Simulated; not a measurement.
Bulk modulus of some simple (sp) metals

Method: PBE0 (plane waves, PAW). References are measured values corrected to a static lattice or taken at low temperature (these still hold zero-point motion).

Values in GPa.

| solid | reference | PBE0 | error (%) |
|---|---|---|---|
| fcc Pb | 47 | 43.5 | -7.4 |
| fcc Sr | 12.5 | 10.7 | -14.4 |
| bcc Li | 13.8 (13.1–13.9) | 13.3 | -3.6 |
| bcc Ba | 9.34 (9.34–10.6) | ? | ? |
| bcc K | 3.75 | 3.46 | -7.7 |
| bcc Na | 7.9 | 7.55 | -4.4 |
| fcc Al | 80.8 (77.1–82.0) | 83.2 | +3.0 |
| bcc Cs | 2.11 (2.11–2.35) | 1.94 | -8.1 |

Problem. Estimate the withheld PBE0 value.

Solution. The errors of the other rows run from -14.4 % to +3.0 %, with a median of -7.4 %; carried to the reference 9.34 it gives 8.65 GPa. The run gives 8.45 GPa (-9.5 %); the row was picked among those where that median comes within half of the row's own error. Over these 8 solids the mean error is -6.5 %, the mean absolute error 7.3 % (median 7.6 %), and the worst case fcc Sr at -14.4 %; the value is too low in 7 of 8 cases. The values for fcc Sr and bcc Ba are rough: on their 10×10×10 k-meshes the energy fits give implausible pressure derivatives of the bulk modulus (-7 for Sr, 0.2 for Ba), and a fit of the pressures gives 10.2 GPa for Sr in place of 10.7 GPa. Small differences between the errors of these two and the other rows therefore mean little.

All these references are brought to a static lattice.

Spin–orbit coupling is left out, also for the solids with elements from indium on (fcc Pb, bcc Ba, bcc Cs); its size isn't shown.

Brackets give the range of our sources, which can hold other temperatures.

Differences are worked out from the printed values.

Each level is taken at its own relaxed cell. The program's density-functional and Hartree–Fock values are scalar-relativistic unless marked +SOC, with PAW data made under PBE.

Not in this set, of the simple (sp) metals with a reference value in our tables and a result at some level: 5 for no value at PBE0 (not run, a failed fit, an unstable or unbound cell, or a value held back for tests); 3 for sources at odds; 1 for a reference at room or unstated temperature. These can be a level's worst cases. Values held back for tests aren't counted. Layered and molecular crystals are counted apart. The metals Ce to Yb are counted apart.

References as tabulated in Levämäki et al. (2014), arXiv:1402.3671; Mejia-Rodriguez and Trickey (2018), arXiv:1807.09216.

The program is a first-principles code.
